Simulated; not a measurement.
# CHAl (singlet): trial inputs and their diagnosis at distance Al1–H3 = 2.164 Å

3 inputs are run for CHAl (singlet) as typed; the log has to tell whether the result can be used and what must change.

The runs use an electronic-structure code, Gaussian basis; the settings change from run to run.

17 further runs of the same task are left out: 2 for a mislabelled method, 11 that didn't finish, 4 set aside as unsound or not needed.

## Step 1: The geometry

The geometry derives from a PBE0/def2-TZVP stationary point (not a proven minimum). One bond is set to the value named and the two fragments are kept rigid.

3 atoms, charge 0, spin multiplicity 1.

Atoms are counted from 1 here; the program's logs count them from 0.

Bond lengths: Al1–C2 1.924 Å.

Coordinates:

```
atom   x (Å)   y (Å)    z (Å)
 Al1  0.0000  0.0000  -0.0802
  C2  0.0000  0.0000  -2.0037
  H3  0.0000  0.0000   2.0838
```

## Step 2: Attempt 1

The input, in.yaml:

```yaml
crystal:
  periodic: [false, false, false]
  atoms:
    - {symbol: Al, position_ang: [0.000000, 0.000000, -0.080157]}
    - {symbol: C, position_ang: [0.000000, 0.000000, -2.003686]}
    - {symbol: H, position_ang: [0.000000, 0.000000, 2.083843]}
basis:
  gaussian: {orbitals: STO-3G}
magnetization: {spin_polarized: false}
correlation: {method: caspt2, electrons: outside_noble_gas}
accuracy: high
output: {forces: true}
```

Launch:

```sh
$ dft run in.yaml --threads 1 --pin off --events-out ev --progress --plain --max-ram 2393MiB
```

Output:

```text
Error: YAML parse error: error: line 10 column 23: unknown variant `caspt2`, expected one of mp2, rpa, ccsd, ccsd_t, bccd, bccd_t, ccsdt, ccsdt_q, ccsdt_q_b, ccsdtq, fci, sc_nevpt2, fic_nevpt4_sd, fic_mrcisd_q, fic_mrcisd_q_relaxed
  --> <input>:10:23
   |
 8 |   gaussian: {orbitals: STO-3G}
 9 | magnetization: {spin_polarized: false}
10 | correlation: {method: caspt2, electrons: outside_noble_gas}
   |                       ^ unknown variant `caspt2`, expected one of mp2, rpa, ccsd, ccsd_t, bccd, bccd_t, ccsdt, ccsdt_q, ccsdt_q_b, ccsdtq, fci, sc_nevpt2, fic_nevpt4_sd, fic_mrcisd_q, fic_mrcisd_q_relaxed
11 | accuracy: high
12 | output: {forces: true}
   |
```

Wall time 0.03 s (1 thread of Arm Neoverse V2, shared host).

Diagnosis: The run was refused. The method's name isn't one that the program knows. Fix: name one from the list in the message.

## Step 3: Attempt 2

The input, in.yaml:

```yaml
crystal:
  periodic: [false, false, false]
  atoms:
    - {symbol: Al, position_ang: [0.000000, 0.000000, -0.042419]}
    - {symbol: C, position_ang: [0.000000, 0.000000, -1.060351]}
    - {symbol: H, position_ang: [0.000000, 0.000000, 1.102770]}
basis:
  gaussian: {orbitals: "6-31G*"}
correlation: {active_space: {ras: {orbitals: [4, 0, 26], electrons: 8, max_holes: 2, max_particles: 2}, fixed_orbitals: true}}
```

Launched as before.

Output:

```text
Functional definition: HF
  name "HF"
  cite "Fock, Z. Phys. 61, 126 (1930) doi:10.1007/BF01340294"
  parent pbe
  exchange = exact_x
  correlation = 0
340 factors; integrals over basis functions are off by at most 1.2e-3 eV
mean field evaluation 1: about -7592.7663 eV, gradient 3.3e1 eV
mean field evaluation 2: about -7592.7924 eV, gradient 3.3e1 eV
mean field evaluation 4: about -7595.6990 eV, gradient 2.1e0 eV
mean field evaluation 8: about -7595.7266 eV, gradient 7.7e-5 eV
mean field -7595.72657576 eV, -279.1378030909 hartree, gradient 2.1e-6 eV, S^2 0.000000; 0 other end points of the search recorded, 0 dependent functions left out
reference -7595.72657576 eV, -279.1378030909 hartree; 10, 10 occupied and 26, 26 virtual orbitals, 340 factors
state -7600.01337574 eV, -279.2953400845 hartree
Total energy: -7600.01337574 eV, -279.2953400845 hartree
```

It took 0.66 s on 1 thread of Arm Neoverse V2, shared host.

Diagnosis: The run converged, which proves nothing about the input. The coordinates are scaled by the bohr-ångström factor. The shortest distance is 1.02 Å, against 1.92 Å in the geometry of step 1. Its energy belongs to another geometry. Cure: restore the coordinates in ångström.

## Step 4: Attempt 3

The input, in.yaml:

```yaml
crystal:
  periodic: [false, false, false]
  atoms:
    - {symbol: Al, position_ang: [0.000000, 0.000000, -0.080157]}
    - {symbol: C, position_ang: [0.000000, 0.000000, -2.003686]}
    - {symbol: H, position_ang: [0.000000, 0.000000, 2.083843]}
basis:
  gaussian: {orbitals: 6-31G}
correlation: {method: sc_nevpt2, electrons: outside_noble_gas, active_space: {window: {electrons: 2, orbitals: 9}}}
output: {forces: true}
```

The command is unchanged.

Output:

```text
Functional definition: HF
  name "HF"
  cite "Fock, Z. Phys. 61, 126 (1930) doi:10.1007/BF01340294"
  parent pbe
  exchange = exact_x
  correlation = 0
297 factors; integrals over basis functions are off by at most 1.0e-4 eV
mean field evaluation 1: about -7619.1721 eV, gradient 8.8e0 eV
mean field evaluation 2: about -7619.1730 eV, gradient 8.8e0 eV
mean field evaluation 4: about -7619.6388 eV, gradient 2.0e0 eV
mean field evaluation 8: about -7619.6772 eV, gradient 1.6e-1 eV
mean field evaluation 16: about -7619.4275 eV, gradient 2.9e0 eV
mean field evaluation 32: about -7616.3393 eV, gradient 9.7e-4 eV
mean field evaluation 64: about -7607.6690 eV, gradient 1.4e1 eV
mean field -7619.67799095 eV, -280.0180013644 hartree, gradient 3.6e-6 eV, S^2 0.000000; 4 other end points of the search recorded, 0 dependent functions left out; unrestricted orbitals would lower it
reference -7619.67799095 eV, -280.0180013644 hartree; 10, 10 occupied and 14, 14 virtual orbitals, 297 factors
state -7620.76843311 eV, -280.0580743744 hartree
state -7620.76843311 eV, -280.0580743744 hartree; corrected -7623.07014052 eV, -280.1426605616 hartree
state -7620.47928994 eV, -280.0474485588 hartree
state -7620.47928994 eV, -280.0474485588 hartree; corrected -7622.59731663 eV, -280.1252846039 hartree
state -7620.76843311 eV, -280.0580743744 hartree; corrected -7623.07014052 eV, -280.1426605616 hartree
WARN: 3 active orbitals are nearly empty or full. The corrections depend on them more than the energy does, and are more stable in an active space without them
the calculation of the forces begins
Error: an active orbital is full or empty, and SC-NEVPT2 has no forces then: leave it out of the active space
```

It took 10 s on 1 thread of Arm Neoverse V2, shared host.

Diagnosis: The run stopped with an error. It says: «an active orbital is full or empty, and SC-NEVPT2 has no forces then: leave it out of the active space». Cure: drop the forces, or choose an active space whose orbitals are all partly filled.

## Step 5: Summary

```
attempt              level                ended                                                                                                   cause    time
      1    'caspt2'/STO-3G              refused                                                      the method's name isn't one that the program knows  0.03 s
      2        CISD/6-31G*            converged                                                  the coordinates are scaled by the bohr-ångström factor  0.66 s
      3  NEVPT2(2,9)/6-31G  stopped by an error  an active orbital is full or empty, and SC-NEVPT2 has no forces then: leave it out of the active space    10 s
```

1 refused, 1 converged, 1 stopped by an error. The input that converges on a wrong geometry or spin is the dangerous one: no error points at it, so geometry and ⟨S²⟩ have to be checked.
